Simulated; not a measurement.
In DFT-HSE06 with PAW potentials, BaSnO₃ in the cubic perovskite structure (Pm-3m) relaxes to a = 4.121 Å. Ba has 12 nearest neighbours from 2.91 Å (cuboctahedral); Sn has 6 nearest neighbours from 2.06 Å (octahedral).

It is gapped at this level: 2.61 eV (indirect). The valence maximum lies at R and the conduction minimum at Γ. Gap from HSE06 with spin–orbit coupling: 2.61 eV (at the special points and the edges found without it).

An equation-of-state fit gives a bulk modulus of 159 GPa. Bader charges are Ba +1.60, Sn +2.60, O -1.40 e.

Measured, for comparison: gap (eV) 2.95 [indirect, from the absorption edge of a single crystal; temperature not stated; as given in Hyung Joon Kim, Useong Kim, Tai Hoon Kim et al., Physical Review B (2012), arXiv:1207.0764] against 2.61 (2.61 with spin–orbit coupling); a (Å) 4.116 [temperature not stated; as given in Woong-Jhae Lee, Hyung Joon Kim, Jeonghun Kang et al., Annual Review of Materials Research (2017), arXiv:1707.09778] against 4.121. The calculation is for a static lattice.

The HSE06 relaxation kept the symmetry of its start. The hybrid was solved on a coarse mesh, the path and, where they were found, the r²SCAN edge points; its band edges are the extreme levels among these. Spin–orbit coupling is left out wherever it is not named.

Potentials: the later of the program's two PAW sets.
